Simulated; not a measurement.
According to the unnamed program at the PBE level (PAW), SiNi₃ in the Cu3Au type structure (Pm-3m) relaxes to a = 3.506 Å. Si has 12 nearest neighbours from 2.48 Å (cuboctahedral); Ni has 12 nearest neighbours from 2.48 Å (cuboctahedral). Its formation energy from the elements is -0.46 eV/atom, with no fitted shifts.

Electronic character: metallic (no gap). The magnetic state found is non-magnetic (starting moments vanished).

An equation-of-state fit gives a bulk modulus of 213 GPa. The relaxed-ion elastic constants in GPa are C11 = 322, C12 = 160, C44 = 130. The elastic constants imply a Debye temperature near 556 K. The highest mode at Γ lies at 319 cm^-1. Bader charges are Si +0.42, Ni -0.14 e.

Measured, for comparison: a (Å) 3.510 [temperature not stated; as given in Metallic Nickel Silicides: Experiments and Theory for NiSi and First Principles Calculations for Other Phases, arXiv:1602.05840] against 3.506. The calculation is for a static lattice.

The cell was relaxed with PBE under the symmetry of its start; of distortions, only those at the zone centre were tested. The workflow began spin-polarised and lost its moments. As this level gives no gap, shear constants depend on the k-mesh and smearing (Fermi–Dirac, 0.1 eV here). As this level gives no gap, phonon frequencies hold no LO–TO term and depend on the k-mesh and smearing (Fermi–Dirac, 0.1 eV here). The references are the lowest solids computed at this level, not always the standard phases.

Potentials: the later of the program's two PAW sets.
